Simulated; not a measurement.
Rock-salt SrS, treated with LDA (PAW).

Numerical settings: plane-wave cutoff 520 eV, 10×10×10 k mesh, Fermi–Dirac smearing 0.01 eV, scalar-relativistic PAW data made under PBE.

Results at a series of volumes:

```tsv
V (Å³/atom)	E − E_lowest (meV/atom)	P (GPa)
24.182	18.83	4.13
24.696	8.06	2.60
25.211	1.94	1.23
25.725	0.00	0.00
26.240	1.81	-1.11
26.754	7.00	-2.10
27.269	15.22	-3.00
```

Task: Estimate the bulk modulus from the pressures at 25.211 and 26.240 Å³/atom, and compare it with a fit to all energies.

Result: B = −V dP/dV. Between V = 25.211 and 26.240 Å³/atom, dP/dV = (-1.11 − (1.23))/(26.240 − 25.211) = -2.27 GPa per Å³/atom; at the midpoint 25.725 Å³/atom this gives B ≈ 58.5 GPa. The third-order Birch–Murnaghan fit gives V0 = 25.725 Å³/atom, B0 = 58.4 GPa, B′ = 4.3, which lies within 1 % of that estimate.

Measured, for comparison: equilibrium volume per atom 27.32 Å³/atom (temperature not stated, not corrected to a static lattice; as tabulated in Roshan et al. (2021), arXiv:2110.13857). Computed (rounded) less measured: equilibrium volume per atom -5.9 %.

Cost on a shared machine: about 24 core-seconds (a rough figure).
